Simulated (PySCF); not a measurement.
Rock-salt NaCl: MP2 at its full settings (GTH-HF pseudopotentials, solid-adapted bases up to QZ and k meshes up to 4×4×4, combined and extrapolated) and at cheaper ones, in a cell of 2 atoms. The GTH-DZVP and GTH-SZV rows use GTH-PADE pseudopotentials and a 4×4×4 k mesh unless another is named; STO-3G treats all electrons. Shifts from the full settings thus hold the change of pseudopotential too.

| level and setting | lattice constant a (Å) | bulk modulus B0 (GPa) |
|---|---|---|
| MP2 (PySCF) | 5.621 | 25.9 |
| MP2/GTH-DZVP (PySCF) | ? | ? |
| MP2/GTH-DZVP (2×2×2 k mesh) (PySCF) | 5.546 | 32.5 |
| MP2/GTH-SZV (PySCF) | 5.713 | 28.0 |
| MP2/GTH-SZV (2×2×2 k mesh) (PySCF) | 5.722 | 29.5 |
| MP2/STO-3G (Γ point alone) (PySCF) | 5.563 | 67.4 |

Problem. Estimate the withheld entries.

Solution. 
- MP2/GTH-DZVP (PySCF), lattice constant a (Å): 5.467
- MP2/GTH-DZVP (PySCF), bulk modulus B0 (GPa): 34.1

Largest shifts from the full settings: lattice constant a -2.7 % (MP2/GTH-DZVP), against a difference of +0.93 % of the full result from the reference 5.569 Å (measured, static lattice: zero-point anharmonic expansion removed; as tabulated in Mejia-Rodriguez and Trickey (2018), arXiv:1807.09216); bulk modulus +160 % (MP2/STO-3G (Γ point alone)), against a difference of -6.2 % of the full result from the reference 27.6 GPa (measured, 0 K value with the zero-point phonon effect removed; as tabulated in Mejia-Rodriguez and Trickey (2018), arXiv:1807.09216).

The full settings aren't shown to be converged themselves.

Run with cheap settings on purpose, which may leave them unconverged: MP2/GTH-DZVP, MP2/GTH-DZVP (2×2×2 k mesh), MP2/GTH-SZV, MP2/GTH-SZV (2×2×2 k mesh), MP2/STO-3G (Γ point alone).
